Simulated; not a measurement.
# CHOSi (doublet): PBE, BLYP, r2SCAN, B97M-V, PBE0, B3LYP, wB97M-V, B2PLYP over vertical spin and charge gaps, def2-QZVPP

Aim: run CHOSi (doublet) with these functionals over vertical spin and charge gaps, and hold them against the top wave-function level at the same points.

Method: def2-QZVPP, all electrons in the functionals, frozen cores in the correlation of double hybrids and RPA; program: unnamed code, Gaussian basis.

To be run: PBE, BLYP, r2SCAN, B97M-V, PBE0, B3LYP, wB97M-V, B2PLYP, at charge 0, doublet; charge 0, quartet; charge 1, singlet; charge 1, triplet.

2 further runs of the same task are left out: 2 set aside as unsound or not needed.

## 1. The system

The geometry is a PBE0/def2-TZVP stationary point (not a proven minimum).

4 atoms, charge 0, spin multiplicity 2.

Atoms are counted from 1 here; the program's logs count them from 0.

Bond lengths: O1–C2 1.143 Å, C2–Si3 1.838 Å, Si3–H4 1.523 Å. Angles: O1–C2–Si3 173.7°, C2–Si3–H4 83.4°.

No dispersion term is added; B97M-V, wB97M-V hold VV10 nonlocal correlation. B3LYP takes the VWN-RPA correlation.

The geometry shown and the zero of energy belong to the point charge 0, doublet. The yardstick, UCCSD(T), and other wave-function levels (R restricted, U unrestricted, valence and pair active spaces) come from earlier runs.

## 2. PBE, charge 0, doublet

in.yaml

```yaml
crystal:
  periodic: [false, false, false]
  atoms:
    - {symbol: O, position_ang: [0.000000, 0.008101, 1.755319]}
    - {symbol: C, position_ang: [0.000000, 0.052092, 0.612788]}
    - {symbol: Si, position_ang: [0.000000, -0.078659, -1.220644]}
    - {symbol: H, position_ang: [0.000000, 1.442456, -1.152508]}
basis:
  gaussian: {orbitals: "def2-QZVPP.json"}
magnetization: {spin_polarized: true, initial_magnetization: 1}
hamiltonian: {xc: {name: PBE}}
output: {orbitals: {seedname: orbitals}}
```

Started as:

```console
dft run in.yaml --threads 1 --pin off --events-out ev --progress --plain --max-ram 2393MiB
```

The program printed (excerpt; [...] marks lines left out):

```text
Functional definition: PBE
  name "PBE"
  cite "Perdew, Burke & Ernzerhof, Phys. Rev. Lett. 77, 3865 (1996) doi:10.1103/PhysRevLett.77.3865"
  parent pbe
[...]
764 factors; their error is unknown
[...]
mean field -10970.49813203 eV, -403.1583702813 hartree, gradient 3.8e-5 eV, S^2 0.754456; 0 other end points of the search recorded, 0 dependent functions left out
reference -10970.49817064 eV, -403.1583717003 hartree; 15, 14 occupied and 199, 200 virtual orbitals, 764 factors
Total energy: -10970.49817064 eV, -403.1583717003 hartree
```

It took 9 s on 1 thread of Arm Neoverse N1, shared host.

From the report: ⟨S²⟩ of the determinant 0.754 (pure doublet: 0.75).

## 3. PBE, charge 0, quartet

in.yaml: that of step 2 with these lines changed.

```diff
@@ -9,3 +9,3 @@
   gaussian: {orbitals: "def2-QZVPP.json"}
-magnetization: {spin_polarized: true, initial_magnetization: 1}
+magnetization: {spin_polarized: true, initial_magnetization: 3}
 hamiltonian: {xc: {name: PBE}}
```

The command is unchanged.

The program printed (excerpt; [...] marks lines left out):

```text
Functional definition: PBE
  name "PBE"
  cite "Perdew, Burke & Ernzerhof, Phys. Rev. Lett. 77, 3865 (1996) doi:10.1103/PhysRevLett.77.3865"
  parent pbe
[...]
764 factors; their error is unknown
[...]
mean field -10966.82711275 eV, -403.0234628110 hartree, gradient 1.4e-5 eV, S^2 3.754901; 4 other end points of the search recorded, 0 dependent functions left out
reference -10966.82715559 eV, -403.0234643855 hartree; 16, 13 occupied and 198, 201 virtual orbitals, 764 factors
Total energy: -10966.82715559 eV, -403.0234643855 hartree
```

It took 23 s on 1 thread of Arm Neoverse N1, shared host; peak memory 0.39 GiB.

From the report: ⟨S²⟩ of the determinant 3.755 (pure quartet: 3.75).

From charge 0, doublet: +354.2 kJ/mol.

## 4. PBE, charge 1, singlet

in.yaml: that of step 3 with these lines changed.

```diff
@@ -9,3 +9,4 @@
   gaussian: {orbitals: "def2-QZVPP.json"}
-magnetization: {spin_polarized: true, initial_magnetization: 3}
+total_charge: 1
+magnetization: {spin_polarized: true, initial_magnetization: 0}
 hamiltonian: {xc: {name: PBE}}
```

The command is unchanged.

The program printed (excerpt; [...] marks lines left out):

```text
Functional definition: PBE
  name "PBE"
  cite "Perdew, Burke & Ernzerhof, Phys. Rev. Lett. 77, 3865 (1996) doi:10.1103/PhysRevLett.77.3865"
  parent pbe
[...]
764 factors; their error is unknown
[...]
mean field -10961.87924890 eV, -402.8416321684 hartree, gradient 1.8e-5 eV, S^2 0.000000; 4 other end points of the search recorded, 0 dependent functions left out
reference -10961.87928620 eV, -402.8416335390 hartree; 14, 14 occupied and 200, 200 virtual orbitals, 764 factors
Total energy: -10961.87928620 eV, -402.8416335390 hartree
```

Wall time 20 s (1 thread of Arm Neoverse N1, shared host); peak memory 0.39 GiB.

From the report: ⟨S²⟩ of the determinant 0.000 (pure singlet: 0.00).

From charge 0, doublet: +831.6 kJ/mol.

## 5. PBE, charge 1, triplet

in.yaml: that of step 4 with these lines changed.

```diff
@@ -10,3 +10,3 @@
 total_charge: 1
-magnetization: {spin_polarized: true, initial_magnetization: 0}
+magnetization: {spin_polarized: true, initial_magnetization: 2}
 hamiltonian: {xc: {name: PBE}}
```

The command is unchanged.

The program printed (excerpt; [...] marks lines left out):

```text
Functional definition: PBE
  name "PBE"
  cite "Perdew, Burke & Ernzerhof, Phys. Rev. Lett. 77, 3865 (1996) doi:10.1103/PhysRevLett.77.3865"
  parent pbe
[...]
764 factors; their error is unknown
[...]
mean field -10960.77514191 eV, -402.8010569848 hartree, gradient 2.2e-5 eV, S^2 2.003422; 0 other end points of the search recorded, 0 dependent functions left out
reference -10960.77518482 eV, -402.8010585621 hartree; 15, 13 occupied and 199, 201 virtual orbitals, 764 factors
Total energy: -10960.77518482 eV, -402.8010585621 hartree
```

Run time: 8.5 s. Hardware: 1 thread of Arm Neoverse N1, shared host.

From the report: ⟨S²⟩ of the determinant 2.003 (pure triplet: 2.00).

From charge 0, doublet: +938.1 kJ/mol.

## 6. BLYP, charge 0, doublet

in.yaml: that of step 5 with these lines changed.

```diff
@@ -9,5 +9,3 @@
   gaussian: {orbitals: "def2-QZVPP.json"}
-total_charge: 1
-magnetization: {spin_polarized: true, initial_magnetization: 2}
-hamiltonian: {xc: {name: PBE}}
-output: {orbitals: {seedname: orbitals}}
+magnetization: {spin_polarized: true, initial_magnetization: 1}
+hamiltonian: {xc: {name: BLYP}}
```

Launched as before.

The program printed (excerpt; [...] marks lines left out):

```text
Functional definition: BLYP
  name "BLYP"
  cite "Becke, Phys. Rev. A 38, 3098 (1988) doi:10.1103/PhysRevA.38.3098"
  cite "Lee, Yang & Parr, Phys. Rev. B 37, 785 (1988) doi:10.1103/PhysRevB.37.785"
[...]
764 factors; their error is unknown
[...]
mean field -10977.58259509 eV, -403.4187194969 hartree, gradient 6.2e-5 eV, S^2 0.753142; 0 other end points of the search recorded, 0 dependent functions left out
reference -10977.58288430 eV, -403.4187301251 hartree; 15, 14 occupied and 199, 200 virtual orbitals, 764 factors
Total energy: -10977.58288430 eV, -403.4187301251 hartree
```

Run time: 9 s. Hardware: 1 thread of Arm Neoverse N1, shared host.

From the report: ⟨S²⟩ of the determinant 0.753 (pure doublet: 0.75).

## 7. BLYP, charge 0, quartet

in.yaml: that of step 6 with these lines changed.

```diff
@@ -9,3 +9,3 @@
   gaussian: {orbitals: "def2-QZVPP.json"}
-magnetization: {spin_polarized: true, initial_magnetization: 1}
+magnetization: {spin_polarized: true, initial_magnetization: 3}
 hamiltonian: {xc: {name: BLYP}}
```

The command is unchanged.

The program printed (excerpt; [...] marks lines left out):

```text
Functional definition: BLYP
  name "BLYP"
  cite "Becke, Phys. Rev. A 38, 3098 (1988) doi:10.1103/PhysRevA.38.3098"
  cite "Lee, Yang & Parr, Phys. Rev. B 37, 785 (1988) doi:10.1103/PhysRevB.37.785"
[...]
764 factors; their error is unknown
[...]
mean field -10973.75503521 eV, -403.2780592657 hartree, gradient 9.3e-6 eV, S^2 3.754611; 4 other end points of the search recorded, 0 dependent functions left out
reference -10973.75533159 eV, -403.2780701574 hartree; 16, 13 occupied and 198, 201 virtual orbitals, 764 factors
Total energy: -10973.75533159 eV, -403.2780701574 hartree
```

Run time: 24 s. Hardware: 1 thread of Arm Neoverse N1, shared host; peak memory 0.39 GiB.

From the report: ⟨S²⟩ of the determinant 3.755 (pure quartet: 3.75).

From charge 0, doublet: +369.3 kJ/mol.

## 8. BLYP, charge 1, singlet

in.yaml: that of step 7 with these lines changed.

```diff
@@ -9,3 +9,4 @@
   gaussian: {orbitals: "def2-QZVPP.json"}
-magnetization: {spin_polarized: true, initial_magnetization: 3}
+total_charge: 1
+magnetization: {spin_polarized: true, initial_magnetization: 0}
 hamiltonian: {xc: {name: BLYP}}
```

The command is unchanged.

The program printed (excerpt; [...] marks lines left out):

```text
Functional definition: BLYP
  name "BLYP"
  cite "Becke, Phys. Rev. A 38, 3098 (1988) doi:10.1103/PhysRevA.38.3098"
  cite "Lee, Yang & Parr, Phys. Rev. B 37, 785 (1988) doi:10.1103/PhysRevB.37.785"
[...]
764 factors; their error is unknown
[...]
mean field -10969.18660576 eV, -403.1101725801 hartree, gradient 1.5e-5 eV, S^2 0.000000; 4 other end points of the search recorded, 0 dependent functions left out
reference -10969.18688590 eV, -403.1101828749 hartree; 14, 14 occupied and 200, 200 virtual orbitals, 764 factors
Total energy: -10969.18688590 eV, -403.1101828749 hartree
```

Run time: 21 s. Hardware: 1 thread of Arm Neoverse N1, shared host; peak memory 0.39 GiB.

From the report: ⟨S²⟩ of the determinant 0.000 (pure singlet: 0.00).

From charge 0, doublet: +810.1 kJ/mol.

## 9. BLYP, charge 1, triplet

in.yaml: that of step 8 with these lines changed.

```diff
@@ -10,3 +10,3 @@
 total_charge: 1
-magnetization: {spin_polarized: true, initial_magnetization: 0}
+magnetization: {spin_polarized: true, initial_magnetization: 2}
 hamiltonian: {xc: {name: BLYP}}
```

The command is unchanged.

The program printed (excerpt; [...] marks lines left out):

```text
Functional definition: BLYP
  name "BLYP"
  cite "Becke, Phys. Rev. A 38, 3098 (1988) doi:10.1103/PhysRevA.38.3098"
  cite "Lee, Yang & Parr, Phys. Rev. B 37, 785 (1988) doi:10.1103/PhysRevB.37.785"
[...]
764 factors; their error is unknown
[...]
mean field -10967.89070380 eV, -403.0625490614 hartree, gradient 3.7e-5 eV, S^2 2.003034; 0 other end points of the search recorded, 0 dependent functions left out
reference -10967.89098986 eV, -403.0625595737 hartree; 15, 13 occupied and 199, 201 virtual orbitals, 764 factors
Total energy: -10967.89098986 eV, -403.0625595737 hartree
```

Wall time 10 s (1 thread of Arm Neoverse N1, shared host).

From the report: ⟨S²⟩ of the determinant 2.003 (pure triplet: 2.00).

From charge 0, doublet: +935.1 kJ/mol.

## 10. r2SCAN, charge 0, doublet

in.yaml: that of step 9 with these lines changed.

```diff
@@ -9,4 +9,3 @@
   gaussian: {orbitals: "def2-QZVPP.json"}
-total_charge: 1
-magnetization: {spin_polarized: true, initial_magnetization: 2}
-hamiltonian: {xc: {name: BLYP}}
+magnetization: {spin_polarized: true, initial_magnetization: 1}
+hamiltonian: {xc: {name: r2SCAN}}
```

The command is unchanged.

The program printed (excerpt; [...] marks lines left out):

```text
Functional definition: r2SCAN
  name "r2SCAN"
  cite "Furness, Kaplan, Ning, Perdew & Sun, J. Phys. Chem. Lett. 11, 8208 (2020) doi:10.1021/acs.jpclett.0c02405"
  cite "Furness, Kaplan, Ning, Perdew & Sun, J. Phys. Chem. Lett. 11, 9248 (2020) doi:10.1021/acs.jpclett.0c03077"
  parent r2scan
[...]
764 factors; their error is unknown
[...]
mean field -10975.45800274 eV, -403.3406421682 hartree, gradient 5.0e-5 eV, S^2 0.759190; 0 other end points of the search recorded, 0 dependent functions left out
reference -10975.45801831 eV, -403.3406427403 hartree; 15, 14 occupied and 199, 200 virtual orbitals, 764 factors
Total energy: -10975.45801831 eV, -403.3406427403 hartree
```

Wall time 20 s (1 thread of Arm Neoverse N1, shared host); peak memory 0.28 GiB.

From the report: ⟨S²⟩ of the determinant 0.759 (pure doublet: 0.75).

## 11. r2SCAN, charge 0, quartet

in.yaml: that of step 10 with these lines changed.

```diff
@@ -9,3 +9,3 @@
   gaussian: {orbitals: "def2-QZVPP.json"}
-magnetization: {spin_polarized: true, initial_magnetization: 1}
+magnetization: {spin_polarized: true, initial_magnetization: 3}
 hamiltonian: {xc: {name: r2SCAN}}
```

The command is unchanged.

The program printed (excerpt; [...] marks lines left out):

```text
Functional definition: r2SCAN
  name "r2SCAN"
  cite "Furness, Kaplan, Ning, Perdew & Sun, J. Phys. Chem. Lett. 11, 8208 (2020) doi:10.1021/acs.jpclett.0c02405"
  cite "Furness, Kaplan, Ning, Perdew & Sun, J. Phys. Chem. Lett. 11, 9248 (2020) doi:10.1021/acs.jpclett.0c03077"
  parent r2scan
[...]
764 factors; their error is unknown
[...]
mean field -10971.92805430 eV, -403.2109189554 hartree, gradient 1.3e-5 eV, S^2 3.760848; 5 other end points of the search recorded, 0 dependent functions left out
reference -10971.92807087 eV, -403.2109195646 hartree; 16, 13 occupied and 198, 201 virtual orbitals, 764 factors
Total energy: -10971.92807087 eV, -403.2109195646 hartree
```

It took 55 s on 1 thread of Arm Neoverse N1, shared host; peak memory 0.45 GiB.

From the report: ⟨S²⟩ of the determinant 3.761 (pure quartet: 3.75).

From charge 0, doublet: +340.6 kJ/mol.

## 12. r2SCAN, charge 1, singlet

in.yaml: that of step 11 with these lines changed.

```diff
@@ -9,3 +9,4 @@
   gaussian: {orbitals: "def2-QZVPP.json"}
-magnetization: {spin_polarized: true, initial_magnetization: 3}
+total_charge: 1
+magnetization: {spin_polarized: true, initial_magnetization: 0}
 hamiltonian: {xc: {name: r2SCAN}}
```

Launched as before.

The program printed (excerpt; [...] marks lines left out):

```text
Functional definition: r2SCAN
  name "r2SCAN"
  cite "Furness, Kaplan, Ning, Perdew & Sun, J. Phys. Chem. Lett. 11, 8208 (2020) doi:10.1021/acs.jpclett.0c02405"
  cite "Furness, Kaplan, Ning, Perdew & Sun, J. Phys. Chem. Lett. 11, 9248 (2020) doi:10.1021/acs.jpclett.0c03077"
  parent r2scan
[...]
764 factors; their error is unknown
[...]
mean field -10966.67953224 eV, -403.0180393274 hartree, gradient 1.6e-5 eV, S^2 0.112119; 6 other end points of the search recorded, 0 dependent functions left out
reference -10966.67954608 eV, -403.0180398359 hartree; 14, 14 occupied and 200, 200 virtual orbitals, 764 factors
Total energy: -10966.67954608 eV, -403.0180398359 hartree
```

Wall time 85 s (1 thread of Arm Neoverse N1, shared host); peak memory 0.52 GiB.

From the report: ⟨S²⟩ of the determinant 0.112 (pure singlet: 0.00).

From charge 0, doublet: +847.0 kJ/mol.

## 13. r2SCAN, charge 1, triplet

in.yaml: that of step 12 with these lines changed.

```diff
@@ -10,3 +10,3 @@
 total_charge: 1
-magnetization: {spin_polarized: true, initial_magnetization: 0}
+magnetization: {spin_polarized: true, initial_magnetization: 2}
 hamiltonian: {xc: {name: r2SCAN}}
```

Same command.

The program printed (excerpt; [...] marks lines left out):

```text
Functional definition: r2SCAN
  name "r2SCAN"
  cite "Furness, Kaplan, Ning, Perdew & Sun, J. Phys. Chem. Lett. 11, 8208 (2020) doi:10.1021/acs.jpclett.0c02405"
  cite "Furness, Kaplan, Ning, Perdew & Sun, J. Phys. Chem. Lett. 11, 9248 (2020) doi:10.1021/acs.jpclett.0c03077"
  parent r2scan
[...]
764 factors; their error is unknown
[...]
mean field -10965.79357947 eV, -402.9854811637 hartree, gradient 3.0e-5 eV, S^2 2.007381; 0 other end points of the search recorded, 0 dependent functions left out
reference -10965.79359524 eV, -402.9854817433 hartree; 15, 13 occupied and 199, 201 virtual orbitals, 764 factors
Total energy: -10965.79359524 eV, -402.9854817433 hartree
```

It took 21 s on 1 thread of Arm Neoverse N1, shared host; peak memory 0.28 GiB.

From the report: ⟨S²⟩ of the determinant 2.007 (pure triplet: 2.00).

From charge 0, doublet: +932.5 kJ/mol.

## 14. B97M-V, charge 0, doublet

in.yaml: that of step 13 with these lines changed.

```diff
@@ -9,4 +9,3 @@
   gaussian: {orbitals: "def2-QZVPP.json"}
-total_charge: 1
-magnetization: {spin_polarized: true, initial_magnetization: 2}
-hamiltonian: {xc: {name: r2SCAN}}
+magnetization: {spin_polarized: true, initial_magnetization: 1}
+hamiltonian: {xc: {name: B97M-V}}
```

The command is unchanged.

The program printed (excerpt; [...] marks lines left out):

```text
Functional definition: B97M-V
  name "B97M-V"
  cite "Mardirossian & Head-Gordon, J. Chem. Phys. 142, 074111 (2015) doi:10.1063/1.4907719"
  cite "Becke, J. Chem. Phys. 107, 8554 (1997) doi:10.1063/1.475007"
  cite "Vydrov & Van Voorhis, J. Chem. Phys. 133, 244103 (2010) doi:10.1063/1.3521275"
  # Of w^i u^j: cxij and so on, Table III.
[...]
  gx(w, u) = cx00 + cx01*u + cx02*u^2 + (cx10 + cx11*u)*w
[...]
  gos(w, u) = cos00 + cos01*u + cos03*u^3 + cos10*w + cos32*w^3*u^2
[...]
      + integral(e_c_pw_mod_opposite_spin*gos(b97_w_opposite, b97_u_opposite)) + vv10(b, c)
764 factors; their error is unknown
[...]
mean field -10975.16524790 eV, -403.3298836263 hartree, gradient 5.8e-5 eV, S^2 0.755252; 0 other end points of the search recorded, 0 dependent functions left out
reference -10975.16530344 eV, -403.3298856672 hartree; 15, 14 occupied and 199, 200 virtual orbitals, 764 factors
Total energy: -10975.16530344 eV, -403.3298856672 hartree
```

Wall time 26 s (1 thread of Arm Neoverse N1, shared host); peak memory 0.34 GiB.

From the report: ⟨S²⟩ of the determinant 0.755 (pure doublet: 0.75).

[end of part 1 of 3]
